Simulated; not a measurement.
# AlN₂ (doublet): PBE, r2SCAN, PBE0, B3LYP over vertical spin and charge gaps and displaced geometries, cc-pVDZ

Aim: run AlN₂ (doublet) with these functionals over vertical spin and charge gaps and displaced geometries, and hold them against the top wave-function level at the same points.

Method: cc-pVDZ, all electrons in the functionals; program: unnamed code, Gaussian basis.

To be run: PBE, r2SCAN, PBE0, B3LYP, at charge 0, doublet; charge 0, quartet; charge 1, singlet; charge 1, triplet; displaced geometry v1; displaced geometry v2.

36 further runs of the same task are left out: 14 for a known fault of the program, 9 that didn't finish, 13 set aside as unsound or not needed.

## Step 1: The geometry

The geometry is a PBE0/def2-TZVP stationary point (not a proven minimum).

3 atoms, charge 0, spin multiplicity 2.

Atoms are counted from 1 here; the program's logs count them from 0.

Bond lengths: N1–Al2 1.868 Å, Al2–N3 1.740 Å. Angles: N1–Al2–N3 180.0°.

No dispersion term is added. B3LYP takes the VWN-RPA correlation.

The geometry shown and the zero of energy belong to the point charge 0, doublet. The yardstick, UCCSD(T), and other wave-function levels (R restricted, U unrestricted, valence and pair active spaces) come from earlier runs.

## Step 2: PBE, charge 0, doublet

The input, in.yaml:

```yaml
crystal:
  periodic: [false, false, false]
  atoms:
    - {symbol: N, position_ang: [0.000000, 0.000000, 1.825500]}
    - {symbol: Al, position_ang: [0.000000, 0.000000, -0.043000]}
    - {symbol: N, position_ang: [0.000000, 0.000000, -1.782500]}
basis:
  gaussian: {orbitals: cc-pVDZ}
magnetization: {spin_polarized: true, initial_magnetization: 1}
hamiltonian: {xc: {name: PBE}}
output: {orbitals: {seedname: orbitals}}
```

Started as:

```console
dft run in.yaml --threads 1 --pin off --events-out ev --progress --plain --max-ram 2393MiB
```

Standard output, cut to the lines that bear on the results:

```text
Functional definition: PBE
  name "PBE"
  cite "Perdew, Burke & Ernzerhof, Phys. Rev. Lett. 77, 3865 (1996) doi:10.1103/PhysRevLett.77.3865"
  parent pbe
[...]
454 factors; integrals over basis functions are off by at most 3.6e-4 eV
[...]
mean field -9563.11841399 eV, -351.4381195998 hartree, gradient 7.2e-6 eV, S^2 1.709279; 12 other end points of the search recorded, 0 dependent functions left out
reference -9563.11844777 eV, -351.4381208409 hartree; 14, 13 occupied and 32, 33 virtual orbitals, 454 factors
Total energy: -9563.11844777 eV, -351.4381208409 hartree
```

It took 4.1 s on 1 thread of Intel Xeon 6975P-C, shared host.

From the report: ⟨S²⟩ of the determinant 1.709 (pure doublet: 0.75). The determinant is far from a pure spin state, so its energy mixes those of several spin states (harmless only where they are near-degenerate, as at dissociation).

## Step 3: PBE, charge 0, quartet

in.yaml: that of step 2 with these lines changed.

```diff
@@ -8,3 +8,3 @@
   gaussian: {orbitals: cc-pVDZ}
-magnetization: {spin_polarized: true, initial_magnetization: 1}
+magnetization: {spin_polarized: true, initial_magnetization: 3}
 hamiltonian: {xc: {name: PBE}}
```

Launched as before.

Standard output, cut to the lines that bear on the results:

```text
Functional definition: PBE
  name "PBE"
  cite "Perdew, Burke & Ernzerhof, Phys. Rev. Lett. 77, 3865 (1996) doi:10.1103/PhysRevLett.77.3865"
  parent pbe
[...]
454 factors; integrals over basis functions are off by at most 3.6e-4 eV
[...]
mean field -9563.23044270 eV, -351.4422365790 hartree, gradient 1.3e-5 eV, S^2 3.792518; 9 other end points of the search recorded, 0 dependent functions left out
reference -9563.23047696 eV, -351.4422378378 hartree; 15, 12 occupied and 31, 34 virtual orbitals, 454 factors
Total energy: -9563.23047696 eV, -351.4422378378 hartree
```

Wall time 3.4 s (1 thread of Intel Xeon 6975P-C, shared host).

From the report: ⟨S²⟩ of the determinant 3.793 (pure quartet: 3.75).

From charge 0, doublet: -2.6 kcal/mol.

## Step 4: PBE, charge 1, singlet

in.yaml: that of step 3 with these lines changed.

```diff
@@ -8,3 +8,4 @@
   gaussian: {orbitals: cc-pVDZ}
-magnetization: {spin_polarized: true, initial_magnetization: 3}
+total_charge: 1
+magnetization: {spin_polarized: true, initial_magnetization: 0}
 hamiltonian: {xc: {name: PBE}}
```

Launched as before.

Standard output, cut to the lines that bear on the results:

```text
Functional definition: PBE
  name "PBE"
  cite "Perdew, Burke & Ernzerhof, Phys. Rev. Lett. 77, 3865 (1996) doi:10.1103/PhysRevLett.77.3865"
  parent pbe
[...]
454 factors; integrals over basis functions are off by at most 3.6e-4 eV
[...]
mean field -9554.18693933 eV, -351.1098939597 hartree, gradient 3.7e-5 eV, S^2 1.970560; 11 other end points of the search recorded, 0 dependent functions left out
reference -9554.18697543 eV, -351.1098952867 hartree; 13, 13 occupied and 33, 33 virtual orbitals, 454 factors
Total energy: -9554.18697543 eV, -351.1098952867 hartree
```

It took 3.2 s on 1 thread of Intel Xeon 6975P-C, shared host.

From the report: ⟨S²⟩ of the determinant 1.971 (pure singlet: 0.00). The determinant is far from a pure spin state, so its energy mixes those of several spin states (harmless only where they are near-degenerate, as at dissociation).

From charge 0, doublet: +206.0 kcal/mol.

## Step 5: PBE, charge 1, triplet

in.yaml: that of step 4 with these lines changed.

```diff
@@ -9,3 +9,3 @@
 total_charge: 1
-magnetization: {spin_polarized: true, initial_magnetization: 0}
+magnetization: {spin_polarized: true, initial_magnetization: 2}
 hamiltonian: {xc: {name: PBE}}
```

Same command.

Standard output, cut to the lines that bear on the results:

```text
Functional definition: PBE
  name "PBE"
  cite "Perdew, Burke & Ernzerhof, Phys. Rev. Lett. 77, 3865 (1996) doi:10.1103/PhysRevLett.77.3865"
  parent pbe
[...]
454 factors; integrals over basis functions are off by at most 3.6e-4 eV
[...]
mean field -9553.63248532 eV, -351.0895181507 hartree, gradient 2.3e-5 eV, S^2 2.972087; 13 other end points of the search recorded, 0 dependent functions left out
reference -9553.63252228 eV, -351.0895195091 hartree; 14, 12 occupied and 32, 34 virtual orbitals, 454 factors
Total energy: -9553.63252228 eV, -351.0895195091 hartree
```

It took 4.7 s on 1 thread of Intel Xeon 6975P-C, shared host.

From the report: ⟨S²⟩ of the determinant 2.972 (pure triplet: 2.00). The determinant is far from a pure spin state, so its energy mixes those of several spin states (harmless only where they are near-degenerate, as at dissociation).

From charge 0, doublet: +218.8 kcal/mol.

## Step 6: PBE, displaced geometry v1

The input, in.yaml:

```yaml
crystal:
  periodic: [false, false, false]
  atoms:
    - {symbol: N, position_ang: [-0.015433, -0.009008, 1.847140]}
    - {symbol: Al, position_ang: [-0.016266, -0.025151, -0.032513]}
    - {symbol: N, position_ang: [0.031698, 0.034159, -1.814627]}
basis:
  gaussian: {orbitals: cc-pVDZ}
magnetization: {spin_polarized: true, initial_magnetization: 1}
hamiltonian: {xc: {name: PBE}}
output: {orbitals: {seedname: orbitals}}
```

The command is unchanged.

Standard output, cut to the lines that bear on the results:

```text
Functional definition: PBE
  name "PBE"
  cite "Perdew, Burke & Ernzerhof, Phys. Rev. Lett. 77, 3865 (1996) doi:10.1103/PhysRevLett.77.3865"
  parent pbe
[...]
454 factors; integrals over basis functions are off by at most 3.4e-4 eV
[...]
mean field -9563.16275016 eV, -351.4397489238 hartree, gradient 3.5e-6 eV, S^2 1.715760; 18 other end points of the search recorded, 0 dependent functions left out
reference -9563.16278377 eV, -351.4397501589 hartree; 14, 13 occupied and 32, 33 virtual orbitals, 454 factors
Total energy: -9563.16278377 eV, -351.4397501589 hartree
```

It took 21 s on 1 thread of Intel Xeon 6975P-C, shared host.

From the report: ⟨S²⟩ of the determinant 1.716 (pure doublet: 0.75). The determinant is far from a pure spin state, so its energy mixes those of several spin states (harmless only where they are near-degenerate, as at dissociation).

From charge 0, doublet: -1.0 kcal/mol.

## Step 7: PBE, displaced geometry v2

The input, in.yaml:

```yaml
crystal:
  periodic: [false, false, false]
  atoms:
    - {symbol: N, position_ang: [0.084376, 0.005225, 1.820498]}
    - {symbol: Al, position_ang: [-0.080498, 0.013599, -0.036409]}
    - {symbol: N, position_ang: [-0.003878, -0.018825, -1.784089]}
basis:
  gaussian: {orbitals: cc-pVDZ}
magnetization: {spin_polarized: true, initial_magnetization: 1}
hamiltonian: {xc: {name: PBE}}
output: {orbitals: {seedname: orbitals}}
```

The command is unchanged.

Standard output, cut to the lines that bear on the results:

```text
Functional definition: PBE
  name "PBE"
  cite "Perdew, Burke & Ernzerhof, Phys. Rev. Lett. 77, 3865 (1996) doi:10.1103/PhysRevLett.77.3865"
  parent pbe
[...]
454 factors; integrals over basis functions are off by at most 3.5e-4 eV
[...]
mean field -9563.12670837 eV, -351.4384244127 hartree, gradient 4.2e-6 eV, S^2 1.709000; 18 other end points of the search recorded, 0 dependent functions left out
reference -9563.12674188 eV, -351.4384256440 hartree; 14, 13 occupied and 32, 33 virtual orbitals, 454 factors
Total energy: -9563.12674188 eV, -351.4384256440 hartree
```

It took 21 s on 1 thread of Intel Xeon 6975P-C, shared host.

From the report: ⟨S²⟩ of the determinant 1.709 (pure doublet: 0.75). The determinant is far from a pure spin state, so its energy mixes those of several spin states (harmless only where they are near-degenerate, as at dissociation).

From charge 0, doublet: -0.2 kcal/mol.

## Step 8: r2SCAN, charge 0, doublet

The input, in.yaml:

```yaml
crystal:
  periodic: [false, false, false]
  atoms:
    - {symbol: N, position_ang: [0.000000, 0.000000, 1.825500]}
    - {symbol: Al, position_ang: [0.000000, 0.000000, -0.043000]}
    - {symbol: N, position_ang: [0.000000, 0.000000, -1.782500]}
basis:
  gaussian: {orbitals: cc-pVDZ}
magnetization: {spin_polarized: true, initial_magnetization: 1}
hamiltonian: {xc: {name: r2SCAN}}
```

The command is unchanged.

Standard output, cut to the lines that bear on the results:

```text
Functional definition: r2SCAN
  name "r2SCAN"
  cite "Furness, Kaplan, Ning, Perdew & Sun, J. Phys. Chem. Lett. 11, 8208 (2020) doi:10.1021/acs.jpclett.0c02405"
  cite "Furness, Kaplan, Ning, Perdew & Sun, J. Phys. Chem. Lett. 11, 9248 (2020) doi:10.1021/acs.jpclett.0c03077"
  parent r2scan
[...]
454 factors; integrals over basis functions are off by at most 3.6e-4 eV
[...]
mean field -9567.90466427 eV, -351.6140110532 hartree, gradient 3.2e-6 eV, S^2 1.760450; 14 other end points of the search recorded, 0 dependent functions left out
reference -9567.90467805 eV, -351.6140115598 hartree; 14, 13 occupied and 32, 33 virtual orbitals, 454 factors
Total energy: -9567.90467805 eV, -351.6140115598 hartree
```

It took 9 s on 1 thread of Intel Xeon 6975P-C, shared host.

From the report: ⟨S²⟩ of the determinant 1.760 (pure doublet: 0.75). The determinant is far from a pure spin state, so its energy mixes those of several spin states (harmless only where they are near-degenerate, as at dissociation).

## Step 9: r2SCAN, charge 0, quartet

in.yaml: that of step 8 with these lines changed.

```diff
@@ -8,3 +8,3 @@
   gaussian: {orbitals: cc-pVDZ}
-magnetization: {spin_polarized: true, initial_magnetization: 1}
+magnetization: {spin_polarized: true, initial_magnetization: 3}
 hamiltonian: {xc: {name: r2SCAN}}
```

Same command.

Standard output, cut to the lines that bear on the results:

```text
Functional definition: r2SCAN
  name "r2SCAN"
  cite "Furness, Kaplan, Ning, Perdew & Sun, J. Phys. Chem. Lett. 11, 8208 (2020) doi:10.1021/acs.jpclett.0c02405"
  cite "Furness, Kaplan, Ning, Perdew & Sun, J. Phys. Chem. Lett. 11, 9248 (2020) doi:10.1021/acs.jpclett.0c03077"
  parent r2scan
[...]
454 factors; integrals over basis functions are off by at most 3.6e-4 eV
[...]
mean field -9568.05786296 eV, -351.6196410014 hartree, gradient 1.9e-5 eV, S^2 3.848723; 11 other end points of the search recorded, 0 dependent functions left out
reference -9568.05787683 eV, -351.6196415108 hartree; 15, 12 occupied and 31, 34 virtual orbitals, 454 factors
Total energy: -9568.05787683 eV, -351.6196415108 hartree
```

It took 10 s on 1 thread of Intel Xeon 6975P-C, shared host.

From the report: ⟨S²⟩ of the determinant 3.849 (pure quartet: 3.75).

From charge 0, doublet: -3.5 kcal/mol.

## Step 10: r2SCAN, charge 1, singlet

in.yaml: that of step 9 with these lines changed.

```diff
@@ -8,3 +8,5 @@
   gaussian: {orbitals: cc-pVDZ}
-magnetization: {spin_polarized: true, initial_magnetization: 3}
+total_charge: 1
+magnetization: {spin_polarized: true, initial_magnetization: 0}
 hamiltonian: {xc: {name: r2SCAN}}
+output: {forces: true}
```

Same command.

Standard output:

```text
Functional definition: r2SCAN
  name "r2SCAN"
  cite "Furness, Kaplan, Ning, Perdew & Sun, J. Phys. Chem. Lett. 11, 8208 (2020) doi:10.1021/acs.jpclett.0c02405"
  cite "Furness, Kaplan, Ning, Perdew & Sun, J. Phys. Chem. Lett. 11, 9248 (2020) doi:10.1021/acs.jpclett.0c03077"
  parent r2scan
  parameter k0 = 0.174
  parameter k1 = 0.065
  parameter a1 = 4.9479
  exchange = r2scan_x(k0 = k0, k1 = k1, a1 = a1)
  correlation = r2scan_c
454 factors; integrals over basis functions are off by at most 3.6e-4 eV
mean field evaluation 1: about -9497.2280 eV, gradient 8.6e1 eV
mean field evaluation 2: about -9187.4389 eV, gradient 1.5e2 eV
mean field evaluation 4: about -9492.5118 eV, gradient 8.2e1 eV
mean field evaluation 8: about -9555.5912 eV, gradient 5.5e-1 eV
mean field evaluation 16: about -9555.8673 eV, gradient 1.8e0 eV
mean field evaluation 32: about -9558.2362 eV, gradient 9.5e-2 eV
mean field evaluation 64: about -9559.1606 eV, gradient 4.6e-2 eV
mean field -9559.16068265 eV, -351.2926756554 hartree, gradient 1.8e-5 eV, S^2 2.002387; 7 other end points of the search recorded, 0 dependent functions left out
the calculation of the forces begins
reference -9559.16069678 eV, -351.2926761749 hartree; 13, 13 occupied and 33, 33 virtual orbitals, 454 factors
Total energy: -9559.16069678 eV, -351.2926761749 hartree
Atom 0 at     0.000000     0.000000     1.825500 Å, force     0.000000    -0.000000     0.766125 eV/Å
Atom 1 at     0.000000     0.000000    -0.043000 Å, force    -0.000000    -0.000000     3.145902 eV/Å
Atom 2 at     0.000000     0.000000    -1.782500 Å, force    -0.000000     0.000000    -3.912026 eV/Å
Dipole moment:     0.000000    -0.000000    -0.012568 e Å
```

It took 7 s on 1 thread of Intel Xeon 6975P-C, shared host.

From the report: ⟨S²⟩ of the determinant 2.002 (pure singlet: 0.00). The determinant is far from a pure spin state, so its energy mixes those of several spin states (harmless only where they are near-degenerate, as at dissociation).

From charge 0, doublet: +201.6 kcal/mol.

## Step 11: r2SCAN, charge 1, triplet

in.yaml: that of step 10 with these lines changed.

```diff
@@ -9,3 +9,3 @@
 total_charge: 1
-magnetization: {spin_polarized: true, initial_magnetization: 0}
+magnetization: {spin_polarized: true, initial_magnetization: 2}
 hamiltonian: {xc: {name: r2SCAN}}
```

Launched as before.

Standard output:

```text
Functional definition: r2SCAN
  name "r2SCAN"
  cite "Furness, Kaplan, Ning, Perdew & Sun, J. Phys. Chem. Lett. 11, 8208 (2020) doi:10.1021/acs.jpclett.0c02405"
  cite "Furness, Kaplan, Ning, Perdew & Sun, J. Phys. Chem. Lett. 11, 9248 (2020) doi:10.1021/acs.jpclett.0c03077"
  parent r2scan
  parameter k0 = 0.174
  parameter k1 = 0.065
  parameter a1 = 4.9479
  exchange = r2scan_x(k0 = k0, k1 = k1, a1 = a1)
  correlation = r2scan_c
454 factors; integrals over basis functions are off by at most 3.6e-4 eV
mean field evaluation 1: about -9535.9295 eV, gradient 5.5e1 eV
mean field evaluation 2: about -9360.3022 eV, gradient 1.3e2 eV
mean field evaluation 4: about -9557.2641 eV, gradient 1.5e1 eV
mean field evaluation 8: about -9558.6697 eV, gradient 3.9e-1 eV
mean field evaluation 16: about -9558.6728 eV, gradient 1.0e-4 eV
mean field evaluation 32: about -9558.6728 eV, gradient 8.1e-3 eV
mean field evaluation 64: about -9556.8283 eV, gradient 2.1e0 eV
mean field evaluation 96: about -9558.6728 eV, gradient 8.0e-3 eV
mean field evaluation 128: about -9558.0871 eV, gradient 5.2e0 eV
mean field -9558.67284898 eV, -351.2747480990 hartree, gradient 2.4e-5 eV, S^2 2.999160; 14 other end points of the search recorded, 0 dependent functions left out
the calculation of the forces begins
reference -9558.67286309 eV, -351.2747486173 hartree; 14, 12 occupied and 32, 34 virtual orbitals, 454 factors
Total energy: -9558.67286309 eV, -351.2747486173 hartree
Atom 0 at     0.000000     0.000000     1.825500 Å, force     0.000000    -0.000000     0.759787 eV/Å
Atom 1 at     0.000000     0.000000    -0.043000 Å, force    -0.000000     0.000000     3.048386 eV/Å
Atom 2 at     0.000000     0.000000    -1.782500 Å, force     0.000000    -0.000000    -3.808173 eV/Å
Dipole moment:     0.000000    -0.000000    -0.023843 e Å
```

Run time: 11 s. Hardware: 1 thread of Intel Xeon 6975P-C, shared host.

From the report: ⟨S²⟩ of the determinant 2.999 (pure triplet: 2.00). The determinant is far from a pure spin state, so its energy mixes those of several spin states (harmless only where they are near-degenerate, as at dissociation).

From charge 0, doublet: +212.9 kcal/mol.

[end of part 1 of 3]
